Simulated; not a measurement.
# MgBH (singlet): correlated methods under varied settings at distance B1–H3 = 3.361 Å

Aim: run MgBH (singlet) at one geometry under a spread of methods and options, and see what each costs and gives.

Program: an electronic-structure code, Gaussian basis. Level of theory: the settings change from run to run. These are calculated values, not measurements.

22 further runs of the same task are left out: 6 for a known fault of the program, 13 that didn't finish, 3 set aside as unsound or not needed. Runs told in other sessions of the task aren't counted.

### Step 1. The system

The geometry derives from a PBE0/def2-TZVP stationary point (not a proven minimum). One bond is set to the value named and the two fragments are kept rigid.

3 atoms, charge 0, spin multiplicity 1.

Atoms are counted from 1 here; the program's logs count them from 0.

Bond lengths: B1–Mg2 2.396 Å.

### Step 2. CCSDT on RHF/cc-pVDZ

in.yaml reads:

```yaml
crystal:
  periodic: [false, false, false]
  atoms:
    - {symbol: B, position_ang: [0.000000, -0.244719, 1.568021]}
    - {symbol: Mg, position_ang: [0.000000, -0.009683, -0.816042]}
    - {symbol: H, position_ang: [0.000000, 2.858320, 2.859325]}
basis:
  gaussian: {orbitals: cc-pVDZ}
magnetization: {spin_polarized: false}
correlation: {method: ccsdt, electrons: outside_noble_gas}
scf: {omitted_lower_state_checks: [cluster_reference]}
```

Launch:

```bash
dft run in.yaml --threads 1 --pin off --events-out ev --progress --plain --max-ram 2393MiB
```

The program printed (excerpt; [...] marks lines left out):

```text
Functional definition: HF
  name "HF"
  cite "Fock, Z. Phys. 61, 126 (1930) doi:10.1007/BF01340294"
  parent pbe
[...]
656 factors; integrals over basis functions are off by at most 2.2e-7 eV
[...]
mean field -6109.90079121 eV, -224.5347126374 hartree, gradient 8.6e-6 eV, S^2 0.000000; 2 other end points of the search recorded, 0 dependent functions left out; unrestricted orbitals would lower it
6 core orbitals not correlated: weight in the atoms' cores, before any rotation towards them, 1.000 or more for the frozen orbitals, at most 0.000 for the correlated occupied ones
reference -6109.90079121 eV, -224.5347126374 hartree; 3, 3 occupied and 28, 28 virtual orbitals, 656 factors
second order -3.40545531 eV of doubles, -0.00000000 eV of singles
cycle   1  -3.91681400 eV  change   -6.5e-1 eV  update   2.5e-1
[...]
cycle  36  -5.79151845 eV  change   -6.1e-8 eV  update   2.6e-7
WARN: these amplitudes may be one of several solutions (largest doubles amplitude 0.67, level shift 0.50 eV)
Total energy: -6115.69230966 eV, -224.7475470150 hartree
Checks for a lower state left out: cluster_reference
```

It took 1.7 s on 1 thread of Intel Xeon at 2.60GHz, shared host.

From the report: correlation -5.7915 eV; T1 0.178; largest double amplitude 0.67. The report flags that the cluster equations may have other roots.

### Step 3. HF/6-31G

in.yaml reads:

```yaml
crystal:
  periodic: [false, false, false]
  atoms:
    - {symbol: B, position_ang: [0.000000, -0.244719, 1.568021]}
    - {symbol: Mg, position_ang: [0.000000, -0.009683, -0.816042]}
    - {symbol: H, position_ang: [0.000000, 2.858320, 2.859325]}
basis:
  gaussian: {orbitals: 6-31G}
magnetization: {spin_polarized: false}
hamiltonian: {xc: hf}
scf: {lower_state_search: off}
output: {forces: true, orbitals: {seedname: orbitals}}
```

Launched as before.

The program printed (excerpt; [...] marks lines left out):

```text
Functional definition: HF
  name "HF"
  cite "Fock, Z. Phys. 61, 126 (1930) doi:10.1007/BF01340294"
  parent pbe
[...]
290 factors; integrals over basis functions are off by at most 2.9e-4 eV
[...]
mean field -6109.01832455 eV, -224.5022825859 hartree, gradient 1.9e-6 eV, S^2 0.000000; 0 other end points of the search recorded, 0 dependent functions left out
[...]
reference -6109.01832455 eV, -224.5022825859 hartree; 9, 9 occupied and 15, 15 virtual orbitals, 290 factors
Total energy: -6109.01832455 eV, -224.5022825859 hartree
Atom 0 at     0.000000    -0.244719     1.568021 Å, force     0.000000     0.935027     1.707230 eV/Å
Atom 1 at     0.000000    -0.009683    -0.816042 Å, force     0.000000     0.433629    -0.870449 eV/Å
Atom 2 at     0.000000     2.858320     2.859325 Å, force    -0.000000    -1.368656    -0.836781 eV/Å
Dipole moment:    -0.000000    -1.220544    -1.278496 e Å
Checks for a lower state left out: stability, starts, cluster_reference, orbital_swaps, neighbouring_geometries, increment
```

Wall time 0.27 s (1 thread of Intel Xeon at 2.60GHz, shared host).

### Step 4. HF/cc-pVDZ

Changes to in.yaml since step 3:

```diff
@@ -7,6 +7,5 @@
 basis:
-  gaussian: {orbitals: 6-31G}
+  gaussian: {orbitals: cc-pVDZ}
 magnetization: {spin_polarized: false}
 hamiltonian: {xc: hf}
-scf: {lower_state_search: off}
 output: {forces: true, orbitals: {seedname: orbitals}}
```

Same command.

The program printed (excerpt; [...] marks lines left out):

```text
Functional definition: HF
  name "HF"
  cite "Fock, Z. Phys. 61, 126 (1930) doi:10.1007/BF01340294"
  parent pbe
[...]
340 factors; integrals over basis functions are off by at most 7.8e-4 eV
[...]
mean field -6109.90081344 eV, -224.5347134544 hartree, gradient 2.4e-5 eV, S^2 0.000000; 2 other end points of the search recorded, 0 dependent functions left out
[...]
reference -6109.90081344 eV, -224.5347134544 hartree; 9, 9 occupied and 28, 28 virtual orbitals, 340 factors
Total energy: -6109.90081344 eV, -224.5347134544 hartree
Atom 0 at     0.000000    -0.244719     1.568021 Å, force     0.000000     0.822607     1.524598 eV/Å
Atom 1 at     0.000000    -0.009683    -0.816042 Å, force     0.000000     0.395887    -0.771834 eV/Å
Atom 2 at     0.000000     2.858320     2.859325 Å, force    -0.000000    -1.218494    -0.752764 eV/Å
Dipole moment:     0.000000    -1.275239    -1.514258 e Å
```

Wall time 0.39 s (1 thread of Intel Xeon at 2.60GHz, shared host).

### Step 5. MP2 on UHF/cc-pVDZ

in.yaml reads:

```yaml
crystal:
  periodic: [false, false, false]
  atoms:
    - {symbol: B, position_ang: [0.000000, -0.244719, 1.568021]}
    - {symbol: Mg, position_ang: [0.000000, -0.009683, -0.816042]}
    - {symbol: H, position_ang: [0.000000, 2.858320, 2.859325]}
basis:
  gaussian: {orbitals: cc-pVDZ, fitting: {mean_field: def2-universal-jkfit}}
magnetization: {spin_polarized: true, initial_magnetization: 0}
correlation: {method: mp2, electrons: outside_noble_gas}
output: {forces: true}
```

Launched as before.

The program printed (excerpt; [...] marks lines left out):

```text
Functional definition: HF
  name "HF"
  cite "Fock, Z. Phys. 61, 126 (1930) doi:10.1007/BF01340294"
  parent pbe
[...]
205 factors; integrals over basis functions are off by at most 6.8e-1 eV
[...]
mean field -6113.05757395 eV, -224.6507222633 hartree, gradient 2.6e-6 eV, S^2 1.778624; 20 other end points of the search recorded, 0 dependent functions left out
6 core orbitals not correlated: weight in the atoms' cores, before any rotation towards them, 1.000 or more for the frozen orbitals, at most 0.000 for the correlated occupied ones
reference -6113.05757395 eV, -224.6507222633 hartree; 3, 3 occupied and 28, 28 virtual orbitals, 205 factors
second order -1.47839104 eV of doubles, -0.00000000 eV of singles
[...]
Total energy: -6114.53596499 eV, -224.7050521319 hartree
Atom 0 at     0.000000    -0.244719     1.568021 Å, force     0.000000     0.076075    -0.097027 eV/Å
Atom 1 at     0.000000    -0.009683    -0.816042 Å, force    -0.000000    -0.003568     0.134658 eV/Å
Atom 2 at     0.000000     2.858320     2.859325 Å, force    -0.000000    -0.072507    -0.037631 eV/Å
Dipole moment:     0.000000     0.009800    -0.506994 e Å
```

Run time: 1.4 s. Hardware: 1 thread of Intel Xeon at 2.60GHz, shared host.

From the report: ⟨S²⟩ of the determinant 1.779 (pure singlet: 0.00). The determinant of MP2 (⟨S²⟩ 1.78) is far from a pure spin state, so its energy mixes those of several spin states; that is harmless only where they are near-degenerate.

### Step 6. BCCD(T) on RHF/6-31G*

in.yaml reads:

```yaml
crystal:
  periodic: [false, false, false]
  atoms:
    - {symbol: B, position_ang: [0.000000, -0.244719, 1.568021]}
    - {symbol: Mg, position_ang: [0.000000, -0.009683, -0.816042]}
    - {symbol: H, position_ang: [0.000000, 2.858320, 2.859325]}
basis:
  gaussian: {orbitals: "6-31G*"}
magnetization: {spin_polarized: false}
correlation: {method: bccd_t, electrons: valence}
output: {forces: true}
```

Same command.

The program printed (excerpt; [...] marks lines left out):

```text
Functional definition: HF
  name "HF"
  cite "Fock, Z. Phys. 61, 126 (1930) doi:10.1007/BF01340294"
  parent pbe
[...]
309 factors; integrals over basis functions are off by at most 5.7e-4 eV
[...]
mean field -6109.13131932 eV, -224.5064350671 hartree, gradient 2.7e-6 eV, S^2 0.000000; 2 other end points of the search recorded, 0 dependent functions left out; unrestricted orbitals would lower it
[...]
unrestricted determinant -6112.50651475 eV, -224.6304712112 hartree, S^2 1.7807
2 core orbitals not correlated: weight in the atoms' cores, before any rotation towards them, 1.000 or more for the frozen orbitals, at most 0.000 for the correlated occupied ones
reference -6109.13131932 eV, -224.5064350671 hartree; 7, 7 occupied and 27, 27 virtual orbitals, 309 factors
second order -3.62025672 eV of doubles, -0.00000000 eV of singles
cycle   1  -4.09080356 eV  change   -7.8e-1 eV  update   2.4e-1
[...]
cycle  28  -5.55418424 eV  change    7.4e-7 eV  update   3.5e-7
perturbative correction -0.66307034 eV, -0.0243673855 hartree
WARN: the results are in doubt because among natural orbitals full CI differs from the method by +0.084 eV
[...]
Total energy: -6115.34857390 eV, -224.7349149588 hartree
Atom 0 at     0.000000    -0.244719     1.568021 Å, force    -0.000000     0.000827    -0.129931 eV/Å
Atom 1 at     0.000000    -0.009683    -0.816042 Å, force     0.000000     0.002101     0.143652 eV/Å
Atom 2 at     0.000000     2.858320     2.859325 Å, force     0.000000    -0.002928    -0.013721 eV/Å
Dipole moment:     0.000000     0.014982    -0.267767 e Å
In doubt: among natural orbitals full CI differs from the method by +0.084 eV
```

Wall time 2.7 s (1 thread of Intel Xeon at 2.60GHz, shared host).

From the report: correlation -6.2173 eV; largest double amplitude 0.57. Mind the lines of doubt at the end of the log.

### Step 7. MRCISD+Q(6,5)/cc-pVDZ

in.yaml reads:

```yaml
crystal:
  periodic: [false, false, false]
  atoms:
    - {symbol: B, position_ang: [0.000000, -0.244719, 1.568021]}
    - {symbol: Mg, position_ang: [0.000000, -0.009683, -0.816042]}
    - {symbol: H, position_ang: [0.000000, 2.858320, 2.859325]}
basis:
  gaussian: {orbitals: cc-pVDZ}
correlation: {method: fic_mrcisd_q, electrons: outside_noble_gas, active_space: {window: {electrons: 6, orbitals: 5}, states: [{multiplicity: 1, weights: [0.5, 1, 1]}], root: 1}}
```

The command is unchanged.

The program printed (excerpt; [...] marks lines left out):

```text
Functional definition: HF
  name "HF"
  cite "Fock, Z. Phys. 61, 126 (1930) doi:10.1007/BF01340294"
  parent pbe
[...]
656 factors; integrals over basis functions are off by at most 2.2e-7 eV
[...]
mean field -6109.90079121 eV, -224.5347126374 hartree, gradient 8.6e-6 eV, S^2 0.000000; 2 other end points of the search recorded, 0 dependent functions left out; unrestricted orbitals would lower it
reference -6109.90079121 eV, -224.5347126374 hartree; 9, 9 occupied and 28, 28 virtual orbitals, 656 factors
state -6113.16307533 eV, -224.6545993677 hartree
state -6112.35093461 eV, -224.6247537465 hartree
state -6111.32876565 eV, -224.5871897303 hartree
contracted CI cycle   1: correlation 0.00000000 eV, 0.0000000000 hartree, residual 8.37e0 eV
contracted CI cycle   2: correlation -2.04692872 eV, -0.0752232431 hartree, residual 1.98e0 eV
[...]
contracted CI cycle   7: correlation -2.27090956 eV, -0.0834543870 hartree, residual 4.26e-2 eV
contracted CI cycle   8: correlation -2.27099209 eV, -0.0834574201 hartree, residual 2.58e-2 eV
contracted CI cycle   9: correlation -2.27102718 eV, -0.0834587095 hartree, residual 1.83e-2 eV
contracted CI cycle  10: correlation -2.27105006 eV, -0.0834595505 hartree, residual 1.48e-2 eV
contracted CI cycle  11: correlation -2.27106210 eV, -0.0834599929 hartree, residual 8.85e-3 eV
contracted CI cycle  12: correlation -2.27106531 eV, -0.0834601109 hartree, residual 3.79e-3 eV
contracted CI cycle  13: correlation -2.27106586 eV, -0.0834601308 hartree, residual 1.61e-3 eV
contracted CI cycle  14: correlation -2.27106595 eV, -0.0834601341 hartree, residual 7.76e-4 eV
contracted CI cycle  15: correlation -2.27106597 eV, -0.0834601349 hartree, residual 4.06e-4 eV
state -6111.32876565 eV, -224.5871897303 hartree; corrected -6113.86703148 eV, -224.6804692788 hartree
Total energy: -6115.02135900 eV, -224.7228900329 hartree
```

It took 1.8 s on 1 thread of Intel Xeon at 2.60GHz, shared host.


### Step 8. All runs side by side

Where basis and cores are those of an earlier FCI/cc-pVDZ run (-6115.7120 eV), and the records show the same count of frozen orbitals and kind of state, the miss against it is given; a blank cell means that this couldn't be shown. † marks a result that the program doubts.

| level | correlated | functions | energy (eV) | from FCI (meV) | time |
| --- | --- | --- | --- | --- | --- |
| CCSDT on RHF/cc-pVDZ † | outside noble gas | 37 | -6115.6923 | 19.7 | 1.7 s |
| HF/6-31G |  | 24 | -6109.0183 |  | 0.27 s |
| HF/cc-pVDZ |  | 37 | -6109.9008 | 5811.2 | 0.39 s |
| MP2 on UHF/cc-pVDZ | outside noble gas | 37 | -6114.5360 | 1176.1 | 1.4 s |
| BCCD(T) on RHF/6-31G* † | valence | 36 | -6115.3486 |  | 2.7 s |
| MRCISD+Q(6,5)/cc-pVDZ (excited root 1 of an average) | outside noble gas | 37 | -6115.0214 |  | 1.8 s |

### Step 9. What came out

| quantity | value |
| --- | --- |
| runs | 6 |
| quickest | HF/6-31G, 0.27 s |
| slowest | BCCD(T) on RHF/6-31G* †, 2.7 s |

What this shows: Total energies in different bases, with other cores or another treatment of relativity can't be set against each other. BCCD(T) on RHF/6-31G* † took 10 times as long as HF/6-31G; the jobs differ in more than the method. Among the correlated runs with a miss given, it spans +20 to +1176 meV. Hartree-Fock, CASSCF and CASCI lack dynamic correlation by design.
